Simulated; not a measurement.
# CH2Li (doublet): wB97M-V, B2PLYP over a scan of the distance C1–H3, 6-31G, part 2 of 3

Gaussian basis; 6-31G, all electrons in the functionals, frozen cores in the correlation of double hybrids and RPA. Earlier steps stand in the parts before.

## (8) wB97M-V, 1.733 Å

The input, in.yaml:

```yaml
crystal:
  periodic: [false, false, false]
  atoms:
    - {symbol: C, position_ang: [0.000000, -0.024238, 0.549612]}
    - {symbol: Li, position_ang: [0.000000, -0.024238, -1.359403]}
    - {symbol: H, position_ang: [0.000000, 1.356138, 1.597396]}
    - {symbol: H, position_ang: [0.000000, -0.900398, 1.214667]}
basis:
  gaussian: {orbitals: 6-31G}
magnetization: {spin_polarized: true, initial_magnetization: 1}
hamiltonian: {xc: {name: wB97M-V}}
output: {orbitals: {seedname: orbitals}}
```

The run is started by

```
$ dft run in.yaml --threads 1 --pin off --events-out ev --progress --plain --max-ram 2393MiB
```

The program printed, cut to the lines that bear on the results:

```text
Functional definition: wB97M-V
  name "wB97M-V"
  cite "Mardirossian & Head-Gordon, J. Chem. Phys. 144, 214110 (2016) doi:10.1063/1.4952647"
  cite "Becke, J. Chem. Phys. 107, 8554 (1997) doi:10.1063/1.475007"
  cite "Vydrov & Van Voorhis, J. Chem. Phys. 133, 244103 (2010) doi:10.1063/1.3521275"
  # Of w^i u^j: cxij and so on, Table III.
[...]
  gx(w, u) = 1 - cx + cx01*u + cx10*w
[...]
317 factors; integrals over basis functions are off by at most 2.7e-4 eV
125 factors; integrals over basis functions are off by at most 4.1e-5 eV
[...]
mean field -1268.05417915 eV, -46.6001315658 hartree, gradient 6.8e-6 eV, S^2 0.771009; 0 other end points of the search recorded, 0 dependent functions left out
reference -1268.05423171 eV, -46.6001334974 hartree; 6, 5 occupied and 16, 17 virtual orbitals, 317 factors
Total energy: -1268.05423171 eV, -46.6001334974 hartree
```

Wall time 3.3 s (1 thread of Arm Neoverse V1, shared host).

From the report: ⟨S²⟩ of the determinant 0.771 (pure doublet: 0.75).

From 1.100 Å: +52.0 kcal/mol.

## (9) wB97M-V, 2.063 Å

The input, in.yaml:

```yaml
crystal:
  periodic: [false, false, false]
  atoms:
    - {symbol: C, position_ang: [0.000000, -0.036874, 0.540021]}
    - {symbol: Li, position_ang: [0.000000, -0.036874, -1.368994]}
    - {symbol: H, position_ang: [0.000000, 1.606355, 1.787325]}
    - {symbol: H, position_ang: [0.000000, -0.913034, 1.205076]}
basis:
  gaussian: {orbitals: 6-31G}
magnetization: {spin_polarized: true, initial_magnetization: 1}
hamiltonian: {xc: {name: wB97M-V}}
output: {orbitals: {seedname: orbitals}}
```

Same command.

The program printed, cut to the lines that bear on the results:

```text
Functional definition: wB97M-V
  name "wB97M-V"
  cite "Mardirossian & Head-Gordon, J. Chem. Phys. 144, 214110 (2016) doi:10.1063/1.4952647"
  cite "Becke, J. Chem. Phys. 107, 8554 (1997) doi:10.1063/1.475007"
  cite "Vydrov & Van Voorhis, J. Chem. Phys. 133, 244103 (2010) doi:10.1063/1.3521275"
  # Of w^i u^j: cxij and so on, Table III.
[...]
  gx(w, u) = 1 - cx + cx01*u + cx10*w
[...]
317 factors; integrals over basis functions are off by at most 2.8e-4 eV
125 factors; integrals over basis functions are off by at most 2.5e-5 eV
[...]
mean field -1266.89171580 eV, -46.5574118258 hartree, gradient 1.5e-5 eV, S^2 1.014969; 0 other end points of the search recorded, 0 dependent functions left out
reference -1266.89176838 eV, -46.5574137580 hartree; 6, 5 occupied and 16, 17 virtual orbitals, 317 factors
Total energy: -1266.89176838 eV, -46.5574137580 hartree
```

Run time: 3.9 s. Hardware: 1 thread of Arm Neoverse V1, shared host.

From the report: ⟨S²⟩ of the determinant 1.015 (pure doublet: 0.75).

From 1.100 Å: +78.8 kcal/mol.

## (10) wB97M-V, 2.447 Å

The input, in.yaml:

```yaml
crystal:
  periodic: [false, false, false]
  atoms:
    - {symbol: C, position_ang: [0.000000, -0.051577, 0.528860]}
    - {symbol: Li, position_ang: [0.000000, -0.051577, -1.380155]}
    - {symbol: H, position_ang: [0.000000, 1.897517, 2.008333]}
    - {symbol: H, position_ang: [0.000000, -0.927737, 1.193915]}
basis:
  gaussian: {orbitals: 6-31G}
magnetization: {spin_polarized: true, initial_magnetization: 1}
hamiltonian: {xc: {name: wB97M-V}}
output: {orbitals: {seedname: orbitals}}
```

The command is unchanged.

The program printed, cut to the lines that bear on the results:

```text
Functional definition: wB97M-V
  name "wB97M-V"
  cite "Mardirossian & Head-Gordon, J. Chem. Phys. 144, 214110 (2016) doi:10.1063/1.4952647"
  cite "Becke, J. Chem. Phys. 107, 8554 (1997) doi:10.1063/1.475007"
  cite "Vydrov & Van Voorhis, J. Chem. Phys. 133, 244103 (2010) doi:10.1063/1.3521275"
  # Of w^i u^j: cxij and so on, Table III.
[...]
  gx(w, u) = 1 - cx + cx01*u + cx10*w
[...]
317 factors; integrals over basis functions are off by at most 2.8e-4 eV
125 factors; integrals over basis functions are off by at most 3.5e-5 eV
[...]
mean field -1266.23352566 eV, -46.5332237840 hartree, gradient 2.5e-5 eV, S^2 1.463007; 3 other end points of the search recorded, 0 dependent functions left out
reference -1266.23357361 eV, -46.5332255463 hartree; 6, 5 occupied and 16, 17 virtual orbitals, 317 factors
Total energy: -1266.23357361 eV, -46.5332255463 hartree
```

Run time: 10 s. Hardware: 1 thread of Arm Neoverse V1, shared host.

From the report: ⟨S²⟩ of the determinant 1.463 (pure doublet: 0.75). The determinant is far from a pure spin state, so its energy mixes those of several spin states (harmless only where they are near-degenerate, as at dissociation).

From 1.100 Å: +94.0 kcal/mol.

## (11) wB97M-V, 2.931 Å

The input, in.yaml:

```yaml
crystal:
  periodic: [false, false, false]
  atoms:
    - {symbol: C, position_ang: [0.000000, -0.070110, 0.514793]}
    - {symbol: Li, position_ang: [0.000000, -0.070110, -1.394222]}
    - {symbol: H, position_ang: [0.000000, 2.264502, 2.286896]}
    - {symbol: H, position_ang: [0.000000, -0.946270, 1.179848]}
basis:
  gaussian: {orbitals: 6-31G}
magnetization: {spin_polarized: true, initial_magnetization: 1}
hamiltonian: {xc: {name: wB97M-V}}
output: {orbitals: {seedname: orbitals}}
```

Same command.

The program printed, cut to the lines that bear on the results:

```text
Functional definition: wB97M-V
  name "wB97M-V"
  cite "Mardirossian & Head-Gordon, J. Chem. Phys. 144, 214110 (2016) doi:10.1063/1.4952647"
  cite "Becke, J. Chem. Phys. 107, 8554 (1997) doi:10.1063/1.475007"
  cite "Vydrov & Van Voorhis, J. Chem. Phys. 133, 244103 (2010) doi:10.1063/1.3521275"
  # Of w^i u^j: cxij and so on, Table III.
[...]
  gx(w, u) = 1 - cx + cx01*u + cx10*w
[...]
317 factors; integrals over basis functions are off by at most 2.8e-4 eV
125 factors; integrals over basis functions are off by at most 2.7e-5 eV
[...]
mean field -1265.95706969 eV, -46.5230642144 hartree, gradient 2.7e-5 eV, S^2 1.679491; 6 other end points of the search recorded, 0 dependent functions left out
reference -1265.95711579 eV, -46.5230659088 hartree; 6, 5 occupied and 16, 17 virtual orbitals, 317 factors
Total energy: -1265.95711579 eV, -46.5230659088 hartree
```

Wall time 17 s (1 thread of Arm Neoverse V1, shared host).

From the report: ⟨S²⟩ of the determinant 1.679 (pure doublet: 0.75). The determinant is far from a pure spin state, so its energy mixes those of several spin states (harmless only where they are near-degenerate, as at dissociation).

From 1.100 Å: +100.4 kcal/mol.

## (12) wB97M-V, 3.731 Å

The input, in.yaml:

```yaml
crystal:
  periodic: [false, false, false]
  atoms:
    - {symbol: C, position_ang: [0.000000, -0.100742, 0.491542]}
    - {symbol: Li, position_ang: [0.000000, -0.100742, -1.417473]}
    - {symbol: H, position_ang: [0.000000, 2.871090, 2.747330]}
    - {symbol: H, position_ang: [0.000000, -0.976902, 1.156597]}
basis:
  gaussian: {orbitals: 6-31G}
magnetization: {spin_polarized: true, initial_magnetization: 1}
hamiltonian: {xc: {name: wB97M-V}}
output: {forces: true, orbitals: {seedname: orbitals}}
```

Launched as before.

The program printed:

```text
Functional definition: wB97M-V
  name "wB97M-V"
  cite "Mardirossian & Head-Gordon, J. Chem. Phys. 144, 214110 (2016) doi:10.1063/1.4952647"
  cite "Becke, J. Chem. Phys. 107, 8554 (1997) doi:10.1063/1.475007"
  cite "Vydrov & Van Voorhis, J. Chem. Phys. 133, 244103 (2010) doi:10.1063/1.3521275"
  # Of w^i u^j: cxij and so on, Table III.
  parameter omega = 0.3/bohr
  parameter cx = 0.15
  parameter cx01 = 1.007
  parameter cx10 = 0.259
  parameter css00 = 0.443
  parameter css04 = -1.437
  parameter css10 = -4.535
  parameter css20 = -3.390
  parameter css43 = 4.278
  parameter cos00 = 1.000
  parameter cos10 = 1.358
  parameter cos20 = 2.924
  parameter cos21 = -8.812
  parameter cos60 = -1.390
  parameter cos61 = 9.142
  parameter b = 6.0
  parameter c = 0.01
  gx(w, u) = 1 - cx + cx01*u + cx10*w
  gss(w, u) = css00 + css04*u^4 + css10*w + css20*w^2 + css43*w^4*u^3
  gos(w, u) = cos00 + cos10*w + (cos20 + cos21*u)*w^2 + (cos60 + cos61*u)*w^6
  exchange = spin_sum(e_x_unif_sr(omega)*gx(b97_w, b97_u_x)) + cx*exact_x_sr(omega) + exact_x_lr(omega)
  correlation = spin_sum(e_c_pw_mod_same_spin*gss(b97_w, b97_u_same))
      + integral(e_c_pw_mod_opposite_spin*gos(b97_w_opposite, b97_u_opposite)) + vv10(b, c)
318 factors; integrals over basis functions are off by at most 2.8e-4 eV
125 factors; integrals over basis functions are off by at most 3.1e-5 eV
mean field evaluation 1: about -1254.9049 eV, gradient 3.1e1 eV
mean field evaluation 2: about -1245.5030 eV, gradient 4.2e1 eV
mean field evaluation 4: about -1263.7128 eV, gradient 2.5e0 eV
mean field evaluation 8: about -1263.4006 eV, gradient 1.1e-1 eV
mean field evaluation 16: about -1265.8739 eV, gradient 1.4e-2 eV
mean field evaluation 32: about -1265.8739 eV, gradient 6.7e-4 eV
mean field -1265.87391862 eV, -46.5200084690 hartree, gradient 5.9e-5 eV, S^2 1.750558; 2 other end points of the search recorded, 0 dependent functions left out
the calculation of the forces begins
reference -1265.87396622 eV, -46.5200102185 hartree; 6, 5 occupied and 16, 17 virtual orbitals, 318 factors
Total energy: -1265.87396622 eV, -46.5200102185 hartree
Atom 0 at     0.000000    -0.100742     0.491542 Å, force    -0.000000    -0.331924    -0.809363 eV/Å
Atom 1 at     0.000000    -0.100742    -1.417473 Å, force     0.000000     0.349146     0.074277 eV/Å
Atom 2 at     0.000000     2.871090     2.747330 Å, force     0.000000    -0.019783    -0.016994 eV/Å
Atom 3 at     0.000000    -0.976902     1.156597 Å, force    -0.000000     0.002561     0.752080 eV/Å
Dipole moment:    -0.000000    -0.176613    -1.073301 e Å
```

Wall time 12 s (1 thread of Arm Neoverse V1, shared host).

From the report: ⟨S²⟩ of the determinant 1.751 (pure doublet: 0.75). The determinant is far from a pure spin state, so its energy mixes those of several spin states (harmless only where they are near-degenerate, as at dissociation).

From 1.100 Å: +102.3 kcal/mol.

## (13) B2PLYP, 0.885 Å

The input, in.yaml:

```yaml
crystal:
  periodic: [false, false, false]
  atoms:
    - {symbol: C, position_ang: [0.000000, 0.008232, 0.574259]}
    - {symbol: Li, position_ang: [0.000000, 0.008232, -1.334756]}
    - {symbol: H, position_ang: [0.000000, 0.713155, 1.109336]}
    - {symbol: H, position_ang: [0.000000, -0.867928, 1.239314]}
basis:
  gaussian: {orbitals: 6-31G}
magnetization: {spin_polarized: true, initial_magnetization: 1}
hamiltonian: {xc: {name: B2PLYP}}
correlation: {electrons: outside_noble_gas}
```

The command is unchanged.

The program printed, cut to the lines that bear on the results:

```text
Functional definition: B2PLYP
  name "B2PLYP"
  cite "Grimme, J. Chem. Phys. 124, 034108 (2006) doi:10.1063/1.2148954"
  cite "Becke, Phys. Rev. A 38, 3098 (1988) doi:10.1103/PhysRevA.38.3098"
  cite "Lee, Yang & Parr, Phys. Rev. B 37, 785 (1988) doi:10.1103/PhysRevB.37.785"
[...]
317 factors; integrals over basis functions are off by at most 2.7e-4 eV
[...]
mean field -1267.08905137 eV, -46.5646637740 hartree, gradient 8.8e-6 eV, S^2 0.754700; 1 other end points of the search recorded, 0 dependent functions left out
2 core orbitals not correlated: weight in the atoms' cores, before any rotation towards them, 1.000 or more for the frozen orbitals, at most 0.000 for the correlated occupied ones
reference -1267.08918599 eV, -46.5646687212 hartree; 4, 3 occupied and 16, 17 virtual orbitals, 317 factors
second order -2.61224823 eV of doubles, -0.00000000 eV of singles
Total energy: -1267.79449301 eV, -46.5905882761 hartree
```

Run time: 0.99 s. Hardware: 1 thread of Arm Neoverse V1, shared host.

From the report: ⟨S²⟩ of the determinant 0.755 (pure doublet: 0.75).

## (14) B2PLYP, 0.991 Å

The input, in.yaml:

```yaml
crystal:
  periodic: [false, false, false]
  atoms:
    - {symbol: C, position_ang: [0.000000, 0.004173, 0.571178]}
    - {symbol: Li, position_ang: [0.000000, 0.004173, -1.337837]}
    - {symbol: H, position_ang: [0.000000, 0.793528, 1.170343]}
    - {symbol: H, position_ang: [0.000000, -0.871987, 1.236233]}
basis:
  gaussian: {orbitals: 6-31G}
magnetization: {spin_polarized: true, initial_magnetization: 1}
hamiltonian: {xc: {name: B2PLYP}}
correlation: {electrons: outside_noble_gas}
```

Same command.

The program printed, cut to the lines that bear on the results:

```text
Functional definition: B2PLYP
  name "B2PLYP"
  cite "Grimme, J. Chem. Phys. 124, 034108 (2006) doi:10.1063/1.2148954"
  cite "Becke, Phys. Rev. A 38, 3098 (1988) doi:10.1103/PhysRevA.38.3098"
  cite "Lee, Yang & Parr, Phys. Rev. B 37, 785 (1988) doi:10.1103/PhysRevB.37.785"
[...]
317 factors; integrals over basis functions are off by at most 2.7e-4 eV
[...]
mean field -1268.03340575 eV, -46.5993681573 hartree, gradient 3.6e-6 eV, S^2 0.754670; 1 other end points of the search recorded, 0 dependent functions left out
2 core orbitals not correlated: weight in the atoms' cores, before any rotation towards them, 1.000 or more for the frozen orbitals, at most 0.000 for the correlated occupied ones
reference -1268.03354053 eV, -46.5993731104 hartree; 4, 3 occupied and 16, 17 virtual orbitals, 317 factors
second order -2.68376318 eV of doubles, -0.00000000 eV of singles
Total energy: -1268.75815658 eV, -46.6260022593 hartree
```

It took 1.1 s on 1 thread of Arm Neoverse V1, shared host.

From the report: ⟨S²⟩ of the determinant 0.755 (pure doublet: 0.75).

## (15) B2PLYP, 1.100 Å

The input, in.yaml:

```yaml
crystal:
  periodic: [false, false, false]
  atoms:
    - {symbol: C, position_ang: [0.000000, 0.000000, 0.568010]}
    - {symbol: Li, position_ang: [0.000000, 0.000000, -1.341005]}
    - {symbol: H, position_ang: [0.000000, 0.876160, 1.233065]}
    - {symbol: H, position_ang: [0.000000, -0.876160, 1.233065]}
basis:
  gaussian: {orbitals: 6-31G}
magnetization: {spin_polarized: true, initial_magnetization: 1}
hamiltonian: {xc: {name: B2PLYP}}
correlation: {electrons: outside_noble_gas}
```

Launched as before.

The program printed, cut to the lines that bear on the results:

```text
Functional definition: B2PLYP
  name "B2PLYP"
  cite "Grimme, J. Chem. Phys. 124, 034108 (2006) doi:10.1063/1.2148954"
  cite "Becke, Phys. Rev. A 38, 3098 (1988) doi:10.1103/PhysRevA.38.3098"
  cite "Lee, Yang & Parr, Phys. Rev. B 37, 785 (1988) doi:10.1103/PhysRevB.37.785"
[...]
317 factors; integrals over basis functions are off by at most 2.7e-4 eV
[...]
mean field -1268.27292918 eV, -46.6081704813 hartree, gradient 3.9e-6 eV, S^2 0.754814; 1 other end points of the search recorded, 0 dependent functions left out
2 core orbitals not correlated: weight in the atoms' cores, before any rotation towards them, 1.000 or more for the frozen orbitals, at most 0.000 for the correlated occupied ones
reference -1268.27306445 eV, -46.6081754522 hartree; 4, 3 occupied and 16, 17 virtual orbitals, 317 factors
second order -2.75510899 eV of doubles, -0.00000000 eV of singles
Total energy: -1269.01694388 eV, -46.6355125170 hartree
```

It took 1 s on 1 thread of Arm Neoverse V1, shared host.

From the report: ⟨S²⟩ of the determinant 0.755 (pure doublet: 0.75).

[end of part 2 of 3]
